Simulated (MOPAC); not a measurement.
# PM3 run of C4H5N (3-butenenitrile)

Aim: the adiabatic ionisation energy of C4H5N (3-butenenitrile) at PM3, from 2 runs. 

The results are computed with MOPAC 23.2.5.

6 further runs of the same task are left out: 6 set aside as unsound or not needed.

**What was measured.**

CRC Handbook of Chemistry and Physics quotes, for the gas at 298.15 K: heat of formation 38.2 kcal/mol.

The results are compared with them further down.

### 1 The structure to begin with

C4H5N has 10 atoms, charge 0, and is taken as a singlet. As SMILES, `C=CCC#N`. All atoms were displaced at random from a relaxed shape. The run starts from this shape.

Bond lengths: C1–C2 1.306 Å, C2–C3 1.504 Å, C3–C4 1.475 Å, C4–N5 1.136 Å, C1–H6 1.087 Å, C1–H7 1.081 Å, C2–H8 1.114 Å, C3–H9 1.075 Å, C3–H10 1.076 Å. Some angles: C1–C2–C3 123.8°, C2–C3–C4 110.9°, C3–C4–N5 178.9°, C1–C2–H8 120.4°, C3–C2–H8 115.7°, C2–C1–H6 122.7°, C2–C1–H7 120.8°, C2–C3–H9 110.8°, C2–C3–H10 111.4°, C4–C3–H9 108.9°.

### 2 A structure relaxation at PM3

The input, input.mop:

```
PM3 EF DISP GRADIENTS CYCLES=300 PRECISE GNORM=0.02 THREADS=1 AUX(PRECISION=6)
job C4H5N

C     -1.052002 1    -0.732889 1     1.068170 1
C     -0.208354 1     0.169928 1     0.646693 1
C      0.786084 1    -0.063938 1    -0.456695 1
C      0.654248 1     0.959512 1    -1.510349 1
N      0.545390 1     1.732072 1    -2.336371 1
H     -1.149732 1    -1.708927 1     0.600555 1
H     -1.733835 1    -0.518152 1     1.879421 1
H     -0.161240 1     1.169900 1     1.135423 1
H      0.646469 1    -1.035092 1    -0.895695 1
H      1.796919 1    -0.022938 1    -0.089300 1
```

Started as:

```bash
$ mopac input.mop
```

input.out:

```text
MOPAC v23.2.5
PM3 CALCULATION RESULTS
[...]
 *  GNORM      - EXIT WHEN GRADIENT NORM DROPS BELOW 0.020
[...]
           Empirical Formula: C4 H5 N  =    10 atoms
      MOLECULAR POINT GROUP   :   C1
[...]
 CYCLE:     1 TIME:   0.008 TIME LEFT:  2.00D  GRAD.:   145.472 HEAT:  46.64968
[...]
 CYCLE:    55 TIME:   0.008 TIME LEFT:  2.00D  GRAD.:     0.016 HEAT:  43.84413
[...]
     SCF FIELD WAS ACHIEVED
[...]
                              SUM =         43.84413 KCAL/MOL = FINAL HEAT OF FORMATION
          TOTAL ENERGY            =       -711.83768 EV
          ELECTRONIC ENERGY       =      -2396.00619 EV
          CORE-CORE REPULSION     =       1684.16851 EV
          COSMO AREA              =        117.12 SQUARE ANGSTROMS
          COSMO VOLUME            =        100.49 CUBIC ANGSTROMS
          GRADIENT NORM           =          0.01569          =       0.00496 PER ATOM
          IONIZATION POTENTIAL    =         10.807441 EV
          HOMO LUMO ENERGIES (EV) =        -10.807  0.530
          NO. OF FILLED LEVELS    =         13
          MOLECULAR WEIGHT        =         67.0902         POINT GROUP:  C1
[...]
                             CARTESIAN COORDINATES
   1    C       -1.047582334    -0.736317969     1.076471542
   2    C       -0.207044701     0.191431729     0.634974516
   3    C        0.764514191    -0.063732646    -0.468234344
   4    C        0.653498979     0.946275901    -1.502148058
   5    N        0.563378841     1.751999310    -2.330355130
   6    H       -1.105610973    -1.738996761     0.660413660
   7    H       -1.740748051    -0.553827355     1.892280445
   8    H       -0.182441169     1.195357984     1.075615612
   9    H        0.619285593    -1.061376595    -0.931416940
  10    H        1.798305324    -0.048064767    -0.065595089
           Empirical Formula: C4 H5 N  =    10 atoms
[...]
              NET ATOMIC CHARGES AND DIPOLE CONTRIBUTIONS
  ATOM NO.   TYPE          CHARGE      No. of ELECS.   s-Pop       p-Pop
    1          C          -0.133201        4.1332     1.18257     2.95063
    2          C          -0.157668        4.1577     1.19417     2.96350
    3          C           0.088530        3.9115     1.10568     2.80579
    4          C          -0.154031        4.1540     1.28133     2.87270
    5          N          -0.067217        5.0672     1.74594     3.32127
    6          H           0.083175        0.9168     0.91682
    7          H           0.084802        0.9152     0.91520
    8          H           0.109936        0.8901     0.89006
    9          H           0.071753        0.9282     0.92825
   10          H           0.073920        0.9261     0.92608
 DIPOLE           X         Y         Z       TOTAL
 POINT-CHG.     0.092    -1.639     1.753     2.402
 HYBRID         0.085    -0.625     0.612     0.879
 SUM            0.177    -2.264     2.365     3.278
[...]
 * JOB ENDED NORMALLY *
[...]
```

Wall time 0.18 s (1 thread of Arm Neoverse V2, shared host).

Steps, from the record of the run:

```tsv
step	energy from the first frame kept (eV)	largest force (eV/Å)
0	0.0000	3.9913
3	-0.1090	0.7920
6	-0.1193	0.2153
9	-0.1208	0.1359
12	-0.1212	0.0547
15	-0.1214	0.0294
18	-0.1215	0.0109
21	-0.1215	0.0050
24	-0.1215	0.0028
27	-0.1215	0.0063
30	-0.1215	0.0037
33	-0.1216	0.0055
36	-0.1216	0.0052
39	-0.1213	0.0642
42	-0.1216	0.0082
45	-0.1216	0.0024
48	-0.1217	0.0025
51	-0.1217	0.0013
54	-0.1217	0.0004
```

After the run. Bond lengths: C1–C2 1.327 Å, C2–C3 1.492 Å, C3–C4 1.450 Å, C4–N5 1.159 Å, C1–H6 1.087 Å, C1–H7 1.086 Å, C2–H8 1.097 Å, C3–H9 1.109 Å, C3–H10 1.110 Å. Some angles: C1–C2–C3 122.6°, C2–C3–C4 111.0°, C3–C4–N5 179.9°, C1–C2–H8 121.4°, C3–C2–H8 116.0°, C2–C1–H6 123.4°, C2–C1–H7 122.5°, C2–C3–H9 112.2°, C2–C3–H10 109.6°, C4–C3–H9 108.6°.

### 3 The doublet cation: a structure relaxation at PM3

The input, mol.mop:

```
PM3 GNORM=0.05 CYCLES=300 UHF DOUBLET CHARGE=1 DISP THREADS=1 AUX(PRECISION=6)
C4H5N

C     -1.047582 +1    -0.736318 +1     1.076472 +1
C     -0.207045 +1     0.191432 +1     0.634975 +1
C      0.764514 +1    -0.063733 +1    -0.468234 +1
C      0.653499 +1     0.946276 +1    -1.502148 +1
N      0.563379 +1     1.751999 +1    -2.330355 +1
H     -1.105611 +1    -1.738997 +1     0.660414 +1
H     -1.740748 +1    -0.553827 +1     1.892280 +1
H     -0.182441 +1     1.195358 +1     1.075616 +1
H      0.619286 +1    -1.061377 +1    -0.931417 +1
H      1.798305 +1    -0.048065 +1    -0.065595 +1
```

Started as:

```bash
$ mopac mol.mop
```

mol.out, shortened:

```text
MOPAC v23.2.5
PM3 CALCULATION RESULTS
[...]
 *  GNORM      - EXIT WHEN GRADIENT NORM DROPS BELOW 0.050
[...]
           Empirical Formula: C4 H5 N  =    10 atoms
      MOLECULAR POINT GROUP   :   C1
[...]
 CYCLE:     1 TIME:   0.008 TIME LEFT:  2.00D  GRAD.:   206.341 HEAT:  286.5902
[...]
 CYCLE:    89 TIME:   0.000 TIME LEFT:  2.00D  GRAD.:     0.042 HEAT:  276.1291
[...]
     SCF FIELD WAS ACHIEVED
[...]
                              SUM =        276.12905 KCAL/MOL = FINAL HEAT OF FORMATION
          TOTAL ENERGY            =       -701.76485 EV
          ELECTRONIC ENERGY       =      -2370.97875 EV
          CORE-CORE REPULSION     =       1669.21389 EV
          COSMO AREA              =        117.48 SQUARE ANGSTROMS
          COSMO VOLUME            =        100.95 CUBIC ANGSTROMS
          GRADIENT NORM           =          0.04190          =       0.01325 PER ATOM
          IONIZATION POTENTIAL    =         16.231184 EV
          ALPHA SOMO LUMO (EV)    =        -16.237 -7.830
          BETA  SOMO LUMO (EV)    =        -16.231 -9.166
          NO. OF ALPHA ELECTRONS  =         13
          NO. OF BETA  ELECTRONS  =         12
          MOLECULAR WEIGHT        =         67.0902         POINT GROUP:  C1
[...]
                             CARTESIAN COORDINATES
[...]
              NET ATOMIC CHARGES AND DIPOLE CONTRIBUTIONS
  ATOM NO.   TYPE          CHARGE      No. of ELECS.   s-Pop       p-Pop
    1          C           0.128367        3.8716     1.22840     2.64323
    2          C           0.199813        3.8002     1.24053     2.55966
    3          C           0.043839        3.9562     1.10644     2.84972
    4          C          -0.266313        4.2663     1.25368     3.01264
    5          N           0.130839        4.8692     1.72921     3.13995
    6          H           0.140247        0.8598     0.85975
    7          H           0.147185        0.8528     0.85282
    8          H           0.162030        0.8380     0.83797
    9          H           0.160865        0.8391     0.83914
   10          H           0.153129        0.8469     0.84687
 DIPOLE           X         Y         Z       TOTAL
 POINT-CHG.    -2.966    -4.271     5.634     7.667
 HYBRID        -0.231    -0.874     0.674     1.128
 SUM           -3.197    -5.145     6.309     8.746
[...]
                    (S**2)  =    0.759188
[...]
 * JOB ENDED NORMALLY *
[...]
```

Run time: 0.3 s. Hardware: 1 thread of Arm Neoverse V2, shared host.

The path in brief:

```tsv
step	energy from the first frame kept (eV)	largest force (eV/Å)
0	0.0000	6.6406
4	-0.2811	0.5169
8	-0.2938	0.6726
12	-0.3045	0.1921
16	-0.3205	0.2584
20	-0.3784	0.2925
24	-0.4156	0.2927
28	-0.4318	0.2722
32	-0.4383	0.3394
36	-0.4464	0.0779
40	-0.4510	0.0377
44	-0.4526	0.0458
48	-0.4529	0.0297
52	-0.4531	0.0134
56	-0.4532	0.0222
60	-0.4534	0.0334
64	-0.4536	0.0251
68	-0.4536	0.0038
72	-0.4531	0.1045
76	-0.4536	0.0691
80	-0.4537	0.0113
84	-0.4536	0.0023
88	-0.4536	0.0010
```

After the run. Bond lengths: C1–C2 1.400 Å, C2–C3 1.461 Å, C3–C4 1.441 Å, C4–N5 1.158 Å, C1–H6 1.093 Å, C1–H7 1.094 Å, C2–H8 1.108 Å, C3–H9 1.124 Å, C3–H10 1.121 Å. Some angles: C1–C2–C3 122.0°, C2–C3–C4 113.1°, C3–C4–N5 178.5°, C1–C2–H8 118.7°, C3–C2–H8 119.3°, C2–C1–H6 123.2°, C2–C1–H7 121.5°, C2–C3–H9 108.7°, C2–C3–H10 111.5°, C4–C3–H9 109.7°.

### 4 What came out

At PM3:

| quantity | value |
| --- | --- |
| run 1, PM3: total energy at the end | -26.15955 Eh |
| run 1, PM3: dipole moment | 3.28 D |
| run 1, PM3: HOMO energy | -10.81 eV |
| run 1, PM3: LUMO energy | 0.53 eV |
| run 1, PM3: HOMO–LUMO gap | 11.34 eV |
| run 1, PM3: heat of formation | 43.8 kcal/mol |
| doublet cation: total energy at the end | -25.78938 Eh |
| doublet cation: HOMO energy (over α and β) | -16.23 eV |
| doublet cation: LUMO energy (over α and β) | -9.17 eV |
| doublet cation: heat of formation | 276.1 kcal/mol |
| doublet cation: ⟨S²⟩ | 0.759 |
| adiabatic ionisation energy (to the doublet cation, no zero-point term) | 10.073 eV |

The adiabatic ionisation energy (to the doublet cation, no zero-point term) is 10.07 eV (972 kJ/mol). The optimisation (run 1, PM3) took 54 steps and changed the energy by -0.122 eV. The measured heat of formation at 298 K is 38.2 kcal/mol (CRC Handbook of Chemistry and Physics); the method is off by +5.7 kcal/mol. The optimisation (doublet cation) took 88 steps and changed the energy by -0.454 eV.
